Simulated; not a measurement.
# Chalcopyrite CdGeAs2

The numbers are results of PBE-D3(BJ) (plane waves, PAW), not measurements.

Settings: plane-wave cutoff 500 eV, 10×10×10 k mesh, Fermi–Dirac smearing 0.05 eV, scalar-relativistic PAW data made under PBE.

Cell (relaxed at this level):

CdAs₂Ge is taken in the tetragonal space group I-42d (No. 122), the chalcopyrite structure, Pearson symbol tI16. Lattice parameters: a = 5.9729 Å, b = 5.9729 Å, c = 11.3011 Å, α = 90.00°, β = 90.00°, γ = 90.00°. Cd on 4b is coordinated by 4 As at 2.636 Å (tetrahedral). Ge on 4a is surrounded by 4 As at 2.452 Å (tetrahedral). As on 8d is surrounded by 2 Ge at 2.452 Å and 2 Cd at 2.636 Å (tetrahedral). (Neighbours: up to the widest gap in distance over summed covalent radii, below 1.35, at either atom; cation-cation and far metal-metal contacts left out.)
(The calculation used a cell of 8 atoms; values per cell refer to that cell.)

| Quantity | Value |
|---|---|
| band gap | at most 0.10 eV (between filled and empty bands on the k mesh; points off the mesh may lower it) |

Measured, for comparison: band gap 0.57 eV (temperature not stated, not corrected to a static lattice, direct; as tabulated in Rashkeev et al. (1999), arXiv:cond-mat/9809378).

Spin–orbit coupling is not included.

The result took around 11 core-minutes (rough).
